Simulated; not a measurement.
# NS+ (singlet): PBE0, B3LYP over a scan of the distance N1–S2, 6-31G

How well do these functionals follow the top wave-function level for NS+ (singlet) over a scan of the distance N1–S2?

Program: an electronic-structure code, Gaussian basis. Level of theory: 6-31G, all electrons in the functionals. These are calculated values, not measurements.

Plan: PBE0, B3LYP, at 1.158 Å; 1.306 Å; 1.423 Å; 1.531 Å; 1.734 Å; 1.978 Å; 2.323 Å; 2.656 Å; 3.144 Å; 3.918 Å; 4.908 Å.

37 further runs of the same task are left out: 8 for a known fault of the program, 28 that didn't finish, 1 set aside as unsound or not needed. Runs told in other sessions of the task aren't counted.

### Step 1. The system

The geometry derives from a PBE0/def2-TZVP stationary point (not a proven minimum). One bond is set to the value named and the two fragments are kept rigid.

2 atoms, charge 1, spin multiplicity 1.

Atoms are counted from 1 here; the program's logs count them from 0.

Bond lengths: N1–S2 1.423 Å.

As a file:

| atom | x (Å) | y (Å) | z (Å) |
| --- | --- | --- | --- |
| N1 | 0.0000 | 0.0000 | 0.0000 |
| S2 | 0.0000 | 0.0000 | 1.4226 |

No dispersion term is added. B3LYP takes the VWN-RPA correlation.

The geometry shown and the zero of energy belong to the point 1.423 Å. The yardstick, FCI, and other wave-function levels (R restricted, U unrestricted, valence and pair active spaces) come from earlier runs.

### Step 2. PBE0, 1.158 Å

in.yaml

```yaml
crystal:
  periodic: [false, false, false]
  atoms:
    - {symbol: N, position_ang: [0.000000, 0.000000, 0.000000]}
    - {symbol: S, position_ang: [0.000000, 0.000000, 1.158000]}
basis:
  gaussian: {orbitals: 6-31G}
total_charge: 1
hamiltonian: {xc: {name: PBE0}}
output: {orbitals: {seedname: orbitals}}
```

Command:

```console
$ dft run in.yaml --threads 1 --pin off --events-out ev --progress --plain --max-ram 2393MiB
```

Standard output:

```text
Functional definition: PBE0
  name "PBE0"
  cite "Adamo & Barone, J. Chem. Phys. 110, 6158 (1999) doi:10.1063/1.478522"
  cite "Perdew, Burke & Ernzerhof, Phys. Rev. Lett. 77, 3865 (1996) doi:10.1103/PhysRevLett.77.3865"
  parent pbe
  parameter a = 0.25
  parameter kappa = 0.804
  parameter beta = 0.06672455060314922
  exchange = (1 - a)*pbe_x(kappa = kappa, mu = beta*pi^2/3) + a*exact_x
  correlation = pbe_c(beta = beta)
272 factors; integrals over basis functions are off by at most 1.1e-4 eV
mean field evaluation 1: about -12281.6908 eV, gradient 9.0e1 eV
mean field evaluation 2: about -12255.2175 eV, gradient 1.3e2 eV
mean field evaluation 4: about -12298.0358 eV, gradient 1.6e0 eV
mean field evaluation 8: about -12298.0476 eV, gradient 5.0e-2 eV
a density is far from that of the atoms, so the factors are made again for it
303 factors; integrals over basis functions are off by at most 3.5e-5 eV
mean field evaluation 16: about -12298.0477 eV, gradient 4.3e-4 eV
mean field -12298.04768895 eV, -451.9449166529 hartree, gradient 2.3e-5 eV, S^2 0.000000; 0 other end points of the search recorded, 0 dependent functions left out
reference -12298.04770030 eV, -451.9449170699 hartree; 11, 11 occupied and 11, 11 virtual orbitals, 303 factors
Total energy: -12298.04770030 eV, -451.9449170699 hartree
```

Run time: 0.48 s. Hardware: 1 thread of Arm Neoverse V1, shared host.

### Step 3. PBE0, 1.306 Å

in.yaml

```yaml
crystal:
  periodic: [false, false, false]
  atoms:
    - {symbol: N, position_ang: [0.000000, 0.000000, 0.000000]}
    - {symbol: S, position_ang: [0.000000, 0.000000, 1.306000]}
basis:
  gaussian: {orbitals: 6-31G}
total_charge: 1
magnetization: {spin_polarized: true, initial_magnetization: 0}
hamiltonian: {xc: {name: PBE0}}
output: {orbitals: {seedname: orbitals}}
```

Same command.

Standard output (excerpt; [...] marks lines left out):

```text
Functional definition: PBE0
  name "PBE0"
  cite "Adamo & Barone, J. Chem. Phys. 110, 6158 (1999) doi:10.1063/1.478522"
  cite "Perdew, Burke & Ernzerhof, Phys. Rev. Lett. 77, 3865 (1996) doi:10.1103/PhysRevLett.77.3865"
  parent pbe
[...]
272 factors; integrals over basis functions are off by at most 1.2e-4 eV
[...]
a density is far from that of the atoms, so the factors are made again for it
303 factors; integrals over basis functions are off by at most 3.9e-5 eV
[...]
mean field -12303.81321913 eV, -452.1567959788 hartree, gradient 2.2e-5 eV, S^2 0.000000; 0 other end points of the search recorded, 0 dependent functions left out
reference -12303.81323219 eV, -452.1567964590 hartree; 11, 11 occupied and 11, 11 virtual orbitals, 303 factors
Total energy: -12303.81323219 eV, -452.1567964590 hartree
```

It took 0.82 s on 1 thread of Arm Neoverse V1, shared host.

From the report: ⟨S²⟩ of the determinant 0.000 (pure singlet: 0.00).

### Step 4. PBE0, 1.423 Å

in.yaml

```yaml
crystal:
  periodic: [false, false, false]
  atoms:
    - {symbol: N, position_ang: [0.000000, 0.000000, 0.000000]}
    - {symbol: S, position_ang: [0.000000, 0.000000, 1.422600]}
basis:
  gaussian: {orbitals: 6-31G}
total_charge: 1
magnetization: {spin_polarized: true, initial_magnetization: 0}
hamiltonian: {xc: {name: PBE0}}
output: {forces: true, orbitals: {seedname: orbitals}}
```

Launched as before.

Standard output (excerpt; [...] marks lines left out):

```text
Functional definition: PBE0
  name "PBE0"
  cite "Adamo & Barone, J. Chem. Phys. 110, 6158 (1999) doi:10.1063/1.478522"
  cite "Perdew, Burke & Ernzerhof, Phys. Rev. Lett. 77, 3865 (1996) doi:10.1103/PhysRevLett.77.3865"
  parent pbe
[...]
272 factors; integrals over basis functions are off by at most 1.3e-4 eV
[...]
a density is far from that of the atoms, so the factors are made again for it
298 factors; integrals over basis functions are off by at most 4.2e-5 eV
mean field -12305.33847425 eV, -452.2128480706 hartree, gradient 2.5e-5 eV, S^2 0.000000; 0 other end points of the search recorded, 0 dependent functions left out
[...]
reference -12305.33848849 eV, -452.2128485941 hartree; 11, 11 occupied and 11, 11 virtual orbitals, 298 factors
Total energy: -12305.33848849 eV, -452.2128485941 hartree
Atom 0 at     0.000000     0.000000     0.000000 Å, force    -0.000000    -0.000000    -6.148108 eV/Å
Atom 1 at     0.000000     0.000000     1.422600 Å, force     0.000000     0.000000     6.148108 eV/Å
Dipole moment:    -0.000000    -0.000000     0.350044 e Å
```

Wall time 0.96 s (1 thread of Arm Neoverse V1, shared host).

From the report: ⟨S²⟩ of the determinant 0.000 (pure singlet: 0.00).

### Step 5. PBE0, 1.531 Å

in.yaml

```yaml
crystal:
  periodic: [false, false, false]
  atoms:
    - {symbol: N, position_ang: [0.000000, 0.000000, 0.000000]}
    - {symbol: S, position_ang: [0.000000, 0.000000, 1.531000]}
basis:
  gaussian: {orbitals: 6-31G}
total_charge: 1
magnetization: {spin_polarized: true, initial_magnetization: 0}
hamiltonian: {xc: {name: PBE0}}
output: {orbitals: {seedname: orbitals}}
```

Same command.

Standard output (excerpt; [...] marks lines left out):

```text
Functional definition: PBE0
  name "PBE0"
  cite "Adamo & Barone, J. Chem. Phys. 110, 6158 (1999) doi:10.1063/1.478522"
  cite "Perdew, Burke & Ernzerhof, Phys. Rev. Lett. 77, 3865 (1996) doi:10.1103/PhysRevLett.77.3865"
  parent pbe
[...]
272 factors; integrals over basis functions are off by at most 1.5e-4 eV
[...]
a density is far from that of the atoms, so the factors are made again for it
299 factors; integrals over basis functions are off by at most 4.4e-5 eV
mean field -12305.54035603 eV, -452.2202670892 hartree, gradient 2.6e-5 eV, S^2 0.000000; 0 other end points of the search recorded, 0 dependent functions left out
reference -12305.54037032 eV, -452.2202676144 hartree; 11, 11 occupied and 11, 11 virtual orbitals, 299 factors
Total energy: -12305.54037032 eV, -452.2202676144 hartree
```

It took 1.1 s on 1 thread of Arm Neoverse V1, shared host.

From the report: ⟨S²⟩ of the determinant 0.000 (pure singlet: 0.00).

From 1.423 Å: -0.202 eV.

### Step 6. PBE0, 1.734 Å

in.yaml

```yaml
crystal:
  periodic: [false, false, false]
  atoms:
    - {symbol: N, position_ang: [0.000000, 0.000000, 0.000000]}
    - {symbol: S, position_ang: [0.000000, 0.000000, 1.734000]}
basis:
  gaussian: {orbitals: 6-31G}
total_charge: 1
magnetization: {spin_polarized: true, initial_magnetization: 0}
hamiltonian: {xc: {name: PBE0}}
output: {forces: true, orbitals: {seedname: orbitals}}
```

Launched as before.

Standard output (excerpt; [...] marks lines left out):

```text
Functional definition: PBE0
  name "PBE0"
  cite "Adamo & Barone, J. Chem. Phys. 110, 6158 (1999) doi:10.1063/1.478522"
  cite "Perdew, Burke & Ernzerhof, Phys. Rev. Lett. 77, 3865 (1996) doi:10.1103/PhysRevLett.77.3865"
  parent pbe
[...]
272 factors; integrals over basis functions are off by at most 1.7e-4 eV
[...]
mean field -12304.70586795 eV, -452.1896002179 hartree, gradient 8.4e-6 eV, S^2 0.787023; 4 other end points of the search recorded, 0 dependent functions left out
[...]
reference -12304.70588217 eV, -452.1896007406 hartree; 11, 11 occupied and 11, 11 virtual orbitals, 272 factors
Total energy: -12304.70588217 eV, -452.1896007406 hartree
Atom 0 at     0.000000     0.000000     0.000000 Å, force     0.000000     0.000000     4.334917 eV/Å
Atom 1 at     0.000000     0.000000     1.734000 Å, force    -0.000000    -0.000000    -4.334917 eV/Å
Dipole moment:    -0.000000    -0.000000     0.236584 e Å
```

Run time: 2 s. Hardware: 1 thread of Arm Neoverse V1, shared host.

From the report: ⟨S²⟩ of the determinant 0.787 (pure singlet: 0.00). The determinant of PBE0 (⟨S²⟩ 0.79) is far from a pure spin state, so its energy mixes those of several spin states; that is harmless only where they are near-degenerate.

From 1.423 Å: +0.633 eV.

### Step 7. PBE0, 1.978 Å

Changes to in.yaml since step 6:

```diff
@@ -4,3 +4,3 @@
     - {symbol: N, position_ang: [0.000000, 0.000000, 0.000000]}
-    - {symbol: S, position_ang: [0.000000, 0.000000, 1.734000]}
+    - {symbol: S, position_ang: [0.000000, 0.000000, 1.978000]}
 basis:
```

The command is unchanged.

Standard output (excerpt; [...] marks lines left out):

```text
Functional definition: PBE0
  name "PBE0"
  cite "Adamo & Barone, J. Chem. Phys. 110, 6158 (1999) doi:10.1063/1.478522"
  cite "Perdew, Burke & Ernzerhof, Phys. Rev. Lett. 77, 3865 (1996) doi:10.1103/PhysRevLett.77.3865"
  parent pbe
[...]
272 factors; integrals over basis functions are off by at most 1.8e-4 eV
[...]
mean field -12303.79147009 eV, -452.1559967163 hartree, gradient 2.2e-5 eV, S^2 1.624039; 4 other end points of the search recorded, 0 dependent functions left out
[...]
reference -12303.79148421 eV, -452.1559972353 hartree; 11, 11 occupied and 11, 11 virtual orbitals, 272 factors
Total energy: -12303.79148421 eV, -452.1559972353 hartree
Atom 0 at     0.000000     0.000000     0.000000 Å, force     0.000000    -0.000000     3.085329 eV/Å
Atom 1 at     0.000000     0.000000     1.978000 Å, force    -0.000000     0.000000    -3.085329 eV/Å
Dipole moment:    -0.000000     0.000000     0.186045 e Å
```

Run time: 1.8 s. Hardware: 1 thread of Arm Neoverse V1, shared host.

From the report: ⟨S²⟩ of the determinant 1.624 (pure singlet: 0.00). The determinant of PBE0 (⟨S²⟩ 1.62) is far from a pure spin state, so its energy mixes those of several spin states; that is harmless only where they are near-degenerate.

From 1.423 Å: +1.547 eV.

Orbitals, density, ELF and potential are computed afterwards from the orbital file.

Frontier orbitals at PBE0/6-31G (alpha spin), with the share of their density that lies nearest to each atom:

| orbital | energy (eV) | lies on |
| --- | --- | --- |
| HOMO-1 | -18.76 | S2 94 %; N1 6 % |
| HOMO | -18.36 | S2 56 %; N1 44 % |
| LUMO | -10.83 | N1 95 % |

ELF in a plane through or near 2 of the atoms.

Values, 10 rows by 14 columns:
```
0.00 0.00 0.00 0.00 0.00 0.00 0.00 0.00 0.00 0.00 0.00 0.00 0.00 0.00
0.00 0.00 0.00 0.00 0.01 0.01 0.01 0.02 0.09 0.14 0.09 0.02 0.00 0.00
0.00 0.00 0.00 0.07 0.18 0.18 0.06 0.08 0.37 0.50 0.42 0.13 0.01 0.00
0.00 0.00 0.06 0.41 0.71 0.71 0.32 0.38 0.79 0.85 0.82 0.48 0.06 0.00
0.00 0.02 0.19 0.70 0.84 0.63 0.69 0.65 0.16 0.23 0.85 0.72 0.15 0.01
0.00 0.02 0.23 0.74 0.60 0.28 0.74 0.70 0.47 0.62 0.74 0.76 0.17 0.01
0.00 0.01 0.13 0.59 0.84 0.84 0.53 0.54 0.66 0.65 0.88 0.63 0.11 0.01
0.00 0.00 0.02 0.21 0.44 0.44 0.15 0.20 0.62 0.74 0.66 0.30 0.03 0.00
0.00 0.00 0.00 0.03 0.09 0.09 0.03 0.05 0.25 0.37 0.29 0.08 0.00 0.00
0.00 0.00 0.00 0.00 0.00 0.00 0.00 0.00 0.02 0.03 0.01 0.00 0.00 0.00
```
The map spans 7.2 Å across and 5.2 Å up, centred on the molecule. Atoms in the plane (x, y in Å): N1 (-1.0, 0.0), S2 (1.0, 0.0).

log10 of the density (e/Å³) in the same plane.

Ten even steps from ' ' (-4.0) to '@' (1.9):
```
                              ............              
                ................::::::::......          
            ....::::::::::::::::::----::::::....        
          ..::::----------------------------::::....    
        ..::::----------------============----::....    
      ..::----==================++++++++====--::::....  
    ....::--==++++++++++++++++++******++++++==--::::..  
    ..::--==++++**********++++************++==----::..  
    ::::--==++**########********##%%####**++++==--::....
    ::::--==++**##%%%%##********%%@@@@##****++==--::::..
    ::::--==++**##%%%%##********%%@@@@%%****++==--::::..
    ::::--==++**########********########**++++==--::....
    ..::--==++++**********++++************++==----::..  
    ....::--==++++++++++++++++++********++++==--::::..  
      ..::----==================++++++++====--::::....  
        ..::::----------------==========----::::....    
          ..::::----------------------------::::....    
            ....::::::::::::::::::----::::::....        
                  ..............::::::::......          
                              ..........                
```
The map spans 7.2 Å across and 5.2 Å up, centred on the molecule. Atoms in the plane (x, y in Å): N1 (-1.0, 0.0), S2 (1.0, 0.0).

On the surface of density 0.002 e/bohr³ the electrostatic potential runs from 5.01 V near N1 to 8.01 V near S2.

The spin density lies nearest to N1 50 % (beta excess); S2 50 %.

### Step 8. PBE0, 2.323 Å

Changes to in.yaml since step 7:

```diff
@@ -4,3 +4,3 @@
     - {symbol: N, position_ang: [0.000000, 0.000000, 0.000000]}
-    - {symbol: S, position_ang: [0.000000, 0.000000, 1.978000]}
+    - {symbol: S, position_ang: [0.000000, 0.000000, 2.323000]}
 basis:
```

The command is unchanged.

Standard output (excerpt; [...] marks lines left out):

```text
Functional definition: PBE0
  name "PBE0"
  cite "Adamo & Barone, J. Chem. Phys. 110, 6158 (1999) doi:10.1063/1.478522"
  cite "Perdew, Burke & Ernzerhof, Phys. Rev. Lett. 77, 3865 (1996) doi:10.1103/PhysRevLett.77.3865"
  parent pbe
[...]
272 factors; integrals over basis functions are off by at most 1.9e-4 eV
[...]
mean field -12303.04183786 eV, -452.1284482402 hartree, gradient 2.1e-5 eV, S^2 2.311104; 5 other end points of the search recorded, 0 dependent functions left out
[...]
reference -12303.04185265 eV, -452.1284487834 hartree; 11, 11 occupied and 11, 11 virtual orbitals, 272 factors
Total energy: -12303.04185265 eV, -452.1284487834 hartree
Atom 0 at     0.000000     0.000000     0.000000 Å, force     0.000000    -0.000000     1.450958 eV/Å
Atom 1 at     0.000000     0.000000     2.323000 Å, force    -0.000000    -0.000000    -1.450958 eV/Å
Dipole moment:    -0.000000     0.000000     0.170747 e Å
```

It took 2.1 s on 1 thread of Arm Neoverse V1, shared host.

From the report: ⟨S²⟩ of the determinant 2.311 (pure singlet: 0.00). The determinant of PBE0 (⟨S²⟩ 2.31) is far from a pure spin state, so its energy mixes those of several spin states; that is harmless only where they are near-degenerate.

From 1.423 Å: +2.297 eV.

### Step 9. PBE0, 2.656 Å

in.yaml

```yaml
crystal:
  periodic: [false, false, false]
  atoms:
    - {symbol: N, position_ang: [0.000000, 0.000000, 0.000000]}
    - {symbol: S, position_ang: [0.000000, 0.000000, 2.656000]}
basis:
  gaussian: {orbitals: 6-31G}
total_charge: 1
magnetization: {spin_polarized: true, initial_magnetization: 0}
hamiltonian: {xc: {name: PBE0}}
output: {orbitals: {seedname: orbitals}}
```

The command is unchanged.

Standard output (excerpt; [...] marks lines left out):

```text
Functional definition: PBE0
  name "PBE0"
  cite "Adamo & Barone, J. Chem. Phys. 110, 6158 (1999) doi:10.1063/1.478522"
  cite "Perdew, Burke & Ernzerhof, Phys. Rev. Lett. 77, 3865 (1996) doi:10.1103/PhysRevLett.77.3865"
  parent pbe
[...]
272 factors; integrals over basis functions are off by at most 1.9e-4 eV
[...]
mean field -12302.67157288 eV, -452.1148412529 hartree, gradient 6.1e-6 eV, S^2 2.629578; 2 other end points of the search recorded, 0 dependent functions left out
reference -12302.67158868 eV, -452.1148418336 hartree; 11, 11 occupied and 11, 11 virtual orbitals, 272 factors
Total energy: -12302.67158868 eV, -452.1148418336 hartree
```

It took 1.6 s on 1 thread of Arm Neoverse V1, shared host.

From the report: ⟨S²⟩ of the determinant 2.630 (pure singlet: 0.00). The determinant of PBE0 (⟨S²⟩ 2.63) is far from a pure spin state, so its energy mixes those of several spin states; that is harmless only where they are near-degenerate.

From 1.423 Å: +2.667 eV.

### Step 10. PBE0, 3.144 Å

in.yaml

```yaml
crystal:
  periodic: [false, false, false]
  atoms:
    - {symbol: N, position_ang: [0.000000, 0.000000, 0.000000]}
    - {symbol: S, position_ang: [0.000000, 0.000000, 3.144000]}
basis:
  gaussian: {orbitals: 6-31G}
total_charge: 1
magnetization: {spin_polarized: true, initial_magnetization: 0}
hamiltonian: {xc: {name: PBE0}}
output: {forces: true, orbitals: {seedname: orbitals}}
```

Same command.

Standard output (excerpt; [...] marks lines left out):

```text
Functional definition: PBE0
  name "PBE0"
  cite "Adamo & Barone, J. Chem. Phys. 110, 6158 (1999) doi:10.1063/1.478522"
  cite "Perdew, Burke & Ernzerhof, Phys. Rev. Lett. 77, 3865 (1996) doi:10.1103/PhysRevLett.77.3865"
  parent pbe
[...]
272 factors; integrals over basis functions are off by at most 2.0e-4 eV
[...]
mean field -12302.35243438 eV, -452.1031131296 hartree, gradient 7.3e-7 eV, S^2 2.809649; 4 other end points of the search recorded, 0 dependent functions left out
[...]
reference -12302.35245052 eV, -452.1031137226 hartree; 11, 11 occupied and 11, 11 virtual orbitals, 272 factors
Total energy: -12302.35245052 eV, -452.1031137226 hartree
Atom 0 at     0.000000     0.000000     0.000000 Å, force    -0.000000    -0.000000     0.474924 eV/Å
Atom 1 at     0.000000     0.000000     3.144000 Å, force     0.000000    -0.000000    -0.474924 eV/Å
Dipole moment:     0.000000    -0.000000     0.470619 e Å
```

It took 3 s on 1 thread of Arm Neoverse V1, shared host.

From the report: ⟨S²⟩ of the determinant 2.810 (pure singlet: 0.00). The determinant of PBE0 (⟨S²⟩ 2.81) is far from a pure spin state, so its energy mixes those of several spin states; that is harmless only where they are near-degenerate.

From 1.423 Å: +2.986 eV.

### Step 11. PBE0, 3.918 Å

in.yaml

```yaml
crystal:
  periodic: [false, false, false]
  atoms:
    - {symbol: N, position_ang: [0.000000, 0.000000, 0.000000]}
    - {symbol: S, position_ang: [0.000000, 0.000000, 3.918000]}
basis:
  gaussian: {orbitals: 6-31G}
total_charge: 1
magnetization: {spin_polarized: true, initial_magnetization: 0}
hamiltonian: {xc: {name: PBE0}}
output: {orbitals: {seedname: orbitals}}
```

Same command.

Standard output (excerpt; [...] marks lines left out):

```text
Functional definition: PBE0
  name "PBE0"
  cite "Adamo & Barone, J. Chem. Phys. 110, 6158 (1999) doi:10.1063/1.478522"
  cite "Perdew, Burke & Ernzerhof, Phys. Rev. Lett. 77, 3865 (1996) doi:10.1103/PhysRevLett.77.3865"
  parent pbe
[...]
272 factors; integrals over basis functions are off by at most 3.4e-4 eV
[...]
mean field -12302.12841866 eV, -452.0948807036 hartree, gradient 7.6e-6 eV, S^2 2.886920; 10 other end points of the search recorded, 0 dependent functions left out
reference -12302.12843625 eV, -452.0948813499 hartree; 11, 11 occupied and 11, 11 virtual orbitals, 272 factors
Total energy: -12302.12843625 eV, -452.0948813499 hartree
```

It took 4.4 s on 1 thread of Arm Neoverse V1, shared host.

From the report: ⟨S²⟩ of the determinant 2.887 (pure singlet: 0.00). The determinant of PBE0 (⟨S²⟩ 2.89) is far from a pure spin state, so its energy mixes those of several spin states; that is harmless only where they are near-degenerate.

From 1.423 Å: +3.210 eV.

### Step 12. PBE0, 4.908 Å

Changes to in.yaml since step 11:

```diff
@@ -4,3 +4,3 @@
     - {symbol: N, position_ang: [0.000000, 0.000000, 0.000000]}
-    - {symbol: S, position_ang: [0.000000, 0.000000, 3.918000]}
+    - {symbol: S, position_ang: [0.000000, 0.000000, 4.908000]}
 basis:
```

Launched as before.

Standard output (excerpt; [...] marks lines left out):

```text
Functional definition: PBE0
  name "PBE0"
  cite "Adamo & Barone, J. Chem. Phys. 110, 6158 (1999) doi:10.1063/1.478522"
  cite "Perdew, Burke & Ernzerhof, Phys. Rev. Lett. 77, 3865 (1996) doi:10.1103/PhysRevLett.77.3865"
  parent pbe
[...]
272 factors; integrals over basis functions are off by at most 2.1e-4 eV
[...]
mean field -12302.06866371 eV, -452.0926847497 hartree, gradient 2.6e-6 eV, S^2 2.887188; 6 other end points of the search recorded, 0 dependent functions left out
reference -12302.06868202 eV, -452.0926854226 hartree; 11, 11 occupied and 11, 11 virtual orbitals, 272 factors
Total energy: -12302.06868202 eV, -452.0926854226 hartree
```

Wall time 3.2 s (1 thread of Arm Neoverse V1, shared host).

From the report: ⟨S²⟩ of the determinant 2.887 (pure singlet: 0.00). The determinant of PBE0 (⟨S²⟩ 2.89) is far from a pure spin state, so its energy mixes those of several spin states; that is harmless only where they are near-degenerate.

From 1.423 Å: +3.270 eV.

### Step 13. B3LYP, 1.158 Å

in.yaml

```yaml
crystal:
  periodic: [false, false, false]
  atoms:
    - {symbol: N, position_ang: [0.000000, 0.000000, 0.000000]}
    - {symbol: S, position_ang: [0.000000, 0.000000, 1.158000]}
basis:
  gaussian: {orbitals: 6-31G}
total_charge: 1
hamiltonian: {xc: {name: B3LYP}}
```

The command is unchanged.

Standard output (excerpt; [...] marks lines left out):

```text
Functional definition: B3LYP
  name "B3LYP"
  cite "Stephens, Devlin, Chabalowski & Frisch, J. Phys. Chem. 98, 11623 (1994) doi:10.1021/j100096a001"
  cite "Becke, Phys. Rev. A 38, 3098 (1988) doi:10.1103/PhysRevA.38.3098"
  cite "Lee, Yang & Parr, Phys. Rev. B 37, 785 (1988) doi:10.1103/PhysRevB.37.785"
  cite "Vosko, Wilk & Nusair, Can. J. Phys. 58, 1200 (1980) doi:10.1139/p80-159"
[...]
272 factors; integrals over basis functions are off by at most 1.1e-4 eV
[...]
a density is far from that of the atoms, so the factors are made again for it
303 factors; integrals over basis functions are off by at most 3.5e-5 eV
[...]
mean field -12304.06247914 eV, -452.1659561154 hartree, gradient 2.0e-5 eV, S^2 0.000000; 0 other end points of the search recorded, 0 dependent functions left out
reference -12304.06259886 eV, -452.1659605149 hartree; 11, 11 occupied and 11, 11 virtual orbitals, 303 factors
Total energy: -12304.06259886 eV, -452.1659605149 hartree
```

Run time: 0.51 s. Hardware: 1 thread of Arm Neoverse V1, shared host.

(Continued in part 2 of 2.)
